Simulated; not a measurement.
Data:

Bi₂Se₃:
```
Bi2Se3
1.0
    2.05179     1.18460     9.31243
   -2.05179     1.18460     9.31243
    0.00000    -2.36921     9.31243
Bi Se
2 3
Cartesian
  0.00000   0.00000  11.21015
  0.00000   0.00000  16.72714
  0.00000   0.00000   0.00000
  0.00000   0.00000   5.85090
  0.00000   0.00000  22.08639
```

This is the LDA-relaxed structure.

Task: All from LDA (plane waves, PAW), unless another level is named. Give the electronic character.

Result: no gap, with almost no states at the Fermi level (zero-gap or semimetallic).

Task: Next, the formation energy from the elements (no fitted shifts)?

Result: -0.36 eV/atom.

Space group R-3m. The cell was relaxed with LDA under the symmetry of its start. A crystal of weakly bound layers computed without a dispersion correction: the cell and the soft elastic constants depend strongly on that. The measured gap is 0.30 eV (temperature not stated; as given in Sudong Park, Byungki Ryu, Journal of the Korean Physical Society (2016), arXiv:1610.06451), which this level misses. The references are the lowest solids computed at this level, not always the standard phases. Spin–orbit coupling is left out wherever it is not named.

Potentials: the later of the program's two PAW sets.
